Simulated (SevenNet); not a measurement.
# Rock-salt SrS

Method: the machine-learned potential SevenNet-l3i5 (trained on PBE and PBE+U data).

Cell (relaxed at this level):

```xyz
2
Lattice="0.0000 3.0314 3.0314 3.0314 0.0000 3.0314 3.0314 3.0314 0.0000" Properties=species:S:1:pos:R:3 pbc="T T T"
Sr     0.0000     0.0000     0.0000
S      3.0314     3.0314     3.0314
```

```json
{
 "lattice_constant_a": "6.063 Å",
 "equilibrium_volume_per_atom": "27.86 Å³/atom"
}
```

Measured, for comparison: lattice constant a 6.024 Å, equilibrium volume per atom 27.32 Å³/atom (temperature not stated, not corrected to a static lattice; as tabulated in Roshan et al. (2021), arXiv:2110.13857). Computed (rounded) less measured: lattice constant a +0.6 %, equilibrium volume per atom +2.0 %.

A machine-learned potential is trained on density-functional data: it inherits that level's misses and adds fitting errors of its own.
